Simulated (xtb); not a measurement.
xtb input (GFN2-xTB):

```bash
xtb mol.xyz --gfn 2 --ohess tight --chrg 1 --uhf 0
```
mol.xyz:
```
3

N     -0.03603914    -0.03585914     0.02615075
N      0.02856280     0.01207105    -1.07084391
H     -0.03234808     0.00823980     1.03537095
```

Output:

```
-----------------------------------------------------------
     |                   =====================                   |
     |                           x T B                           |
     |                   =====================                   |
     |                         S. Grimme                         |
     |          Mulliken Center for Theoretical Chemistry        |
     |                    University of Bonn                     |
      -----------------------------------------------------------

   xtb is free software: you can redistribute it and/or modify it under
   the terms of the GNU Lesser General Public License as published by
   the Free Software Foundation, either version 3 of the License, or
   (at your option) any later version.

   xtb is distributed in the hope that it will be useful,
   but WITHOUT ANY WARRANTY; without even the implied warranty of
   MERCHANTABILITY or FITNESS FOR A PARTICULAR PURPOSE.  See the
   GNU Lesser General Public License for more details.

   Cite this work as:
   * C. Bannwarth, E. Caldeweyher, S. Ehlert, A. Hansen, P. Pracht,
     J. Seibert, S. Spicher, S. Grimme, WIREs Comput. Mol. Sci., 2020, 11,
     e01493. DOI: 10.1002/wcms.1493

   for GFN2-xTB:
   * C. Bannwarth, S. Ehlert and S. Grimme., J. Chem. Theory Comput., 2019,
     15, 1652-1671. DOI: 10.1021/acs.jctc.8b01176
   for GFN1-xTB:
   * S. Grimme, C. Bannwarth, P. Shushkov, J. Chem. Theory Comput., 2017,
     13, 1989-2009. DOI: 10.1021/acs.jctc.7b00118
   for GFN0-xTB:
   * P. Pracht, E. Caldeweyher, S. Ehlert, S. Grimme, ChemRxiv, 2019, preprint.
     DOI: 10.26434/chemrxiv.8326202.v1
   for GFN-FF:
   * S. Spicher and S. Grimme, Angew. Chem. Int. Ed., 2020, 59, 15665-15673.
     DOI: 10.1002/anie.202004239

   for ALPB and GBSA implicit solvation:
   * S. Ehlert, M. Stahn, S. Spicher, S. Grimme, J. Chem. Theory Comput.,
     2021, 17, 4250-4261. DOI: 10.1021/acs.jctc.1c00471

   for ddCOSMO and CPCM-X implicit solvation:
   * M. Stahn, S. Ehlert, S. Grimme, J. Phys. Chem. A,
     2023, XX, XXXX-XXXX. DOI: 10.1021/acs.jpca.3c04382

   for DFT-D4:
   * E. Caldeweyher, C. Bannwarth and S. Grimme, J. Chem. Phys., 2017,
     147, 034112. DOI: 10.1063/1.4993215
   * E. Caldeweyher, S. Ehlert, A. Hansen, H. Neugebauer, S. Spicher,
     C. Bannwarth and S. Grimme, J. Chem. Phys., 2019, 150, 154122.
     DOI: 10.1063/1.5090222
   * E. Caldeweyher, J.-M. Mewes, S. Ehlert and S. Grimme, Phys. Chem. Chem. Phys.
     2020, 22, 8499-8512. DOI: 10.1039/D0CP00502A

   for sTDA-xTB:
   * S. Grimme and C. Bannwarth, J. Chem. Phys., 2016, 145, 054103.
     DOI: 10.1063/1.4959605

   in the mass-spec context:
   * V. Asgeirsson, C. Bauer and S. Grimme, Chem. Sci., 2017, 8, 4879.
[...]
 q only:       -0.026      -0.010       0.027
   full:       -0.037      -0.011       0.390       0.996
molecular quadrupole (traceless):
                xx          xy          yy          xz          yz          zz
 q only:       -1.453       0.001      -1.458      -0.128      -0.010       2.911
  q+dip:       -1.740       0.001      -1.746      -0.167      -0.017       3.485
   full:       -0.905       0.001      -0.909      -0.094      -0.012       1.813

           -------------------------------------------------
          |                Geometry Summary                 |
Molecule has the following symmetry elements: (Cinf) (sigma)
It seems to be the Cinfv point group
           -------------------------------------------------

      molecular mass/u    :       29.0213472
   center of mass at/Å    :        0.0004109      -0.0041461      -0.4718231
  moments of inertia/u·Å² :        0.1021543E-06   0.1056989E+02   0.1056989E+02
rotational constants/cm⁻¹ :        0.1650213E+09   0.1594873E+01   0.1594873E+01

 * 1 selected distances

     #   Z          #   Z                                           value/Å
     1   7 N        2   7 N                                       1.0801231 (max)

 * 1 distinct bonds (by element types)

   Z      Z             #   av. dist./Å        max./Å        min./Å
   7 N    7 N           1     1.0801231     1.0801231     1.0801231

           -------------------------------------------------
          |               Frequency Printout                |
           -------------------------------------------------
 vibrational frequencies (cm⁻¹)
eigval :        0.00     0.00     0.00     0.00     0.00   767.21
eigval :      767.23  2408.10  3189.67
 reduced masses (amu)
   1: 11.08   2: 11.12   3: 13.56   4: 13.58   5: 13.62   6:  4.32   7:  4.32   8: 11.90
   9:  3.57
 IR intensities (km·mol⁻¹)
   1: 44.82   2: 43.54   3: 33.59   4: 32.80   5: 31.51   6:168.26   7:168.21   8: 20.29
   9:291.97
 Raman intensities (Ä⁴*amu⁻¹)
   1:  0.00   2:  0.00   3:  0.00   4:  0.00   5:  0.00   6:  0.00   7:  0.00   8:  0.00
   9:  0.00
 output can be read by thermo (or use thermo option).
 writing <g98.out> molden fake output.
 recommended (thermochemical) frequency scaling factor: 1.0
           -------------------------------------------------
          |             Thermodynamic Functions             |
           -------------------------------------------------

cin symmetry found (for desy threshold:  0.10E+00) used in thermo

          ...................................................
          :                      SETUP                      :
          :.................................................:
          :  # frequencies                           4      :
          :  # imaginary freq.                       0      :
          :  linear?                              true      :
          :  only rotor calc.                    false      :
          :  symmetry                              cin      :
          :  rotational number                       1      :
          :  scaling factor                  1.0000000      :
          :  rotor cutoff                   50.0000000 cm⁻¹ :
          :  imag. cutoff                  -20.0000000 cm⁻¹ :
          :.................................................:

    mode    ω/cm⁻¹     T·S(HO)/kcal·mol⁻¹    T·S(FR)/kcal·mol⁻¹   T·S(vib)
   ------------------------------------------------------------------------
   ------------------------------------------------------------------------

   temp. (K)  partition function   enthalpy   heat capacity  entropy
                                   cal/mol     cal/K/mol   cal/K/mol   J/K/mol
 298.15  VIB   1.05                  111.014      1.415      0.472
         ROT   130.                  592.502      1.987     11.659
         INT   137.                  703.515      3.402     12.131
         TR   0.151E+27             1481.254      4.968     36.014
         TOT                        2184.7690     8.3705    48.1449   201.4384

       T/K    H(0)-H(T)+PV         H(T)/Eh          T*S/Eh         G(T)/Eh
   ------------------------------------------------------------------------
    298.15    0.348165E-02    0.197300E-01    0.228752E-01   -0.314519E-02
   ------------------------------------------------------------------------

         :::::::::::::::::::::::::::::::::::::::::::::::::::::
         ::                  THERMODYNAMIC                  ::
         :::::::::::::::::::::::::::::::::::::::::::::::::::::
         :: total free energy          -5.747850454763 Eh   ::
         ::.................................................::
         :: total energy               -5.744705263384 Eh   ::
         :: zero point energy           0.016248365388 Eh   ::
Note: The following floating-point exceptions are signalling: IEEE_DENORMAL
normal termination of xtb
         :: G(RRHO) w/o ZPVE           -0.019393556767 Eh   ::
         :: G(RRHO) contrib.           -0.003145191378 Eh   ::
         :::::::::::::::::::::::::::::::::::::::::::::::::::::

optimized geometry written to: xtbopt.xyz

           -------------------------------------------------
          | TOTAL ENERGY               -5.744705263384 Eh   |
          | TOTAL ENTHALPY             -5.724975246958 Eh   |
          | TOTAL FREE ENERGY          -5.747850454763 Eh   |
          | GRADIENT NORM               0.000394890028 Eh/α |
          | HOMO-LUMO GAP               5.156904336870 eV   |
           -------------------------------------------------

------------------------------------------------------------------------
------------------------------------------------------------------------
 total:
 SCF:
 ANC optimizer:
 analytical hessian:
```
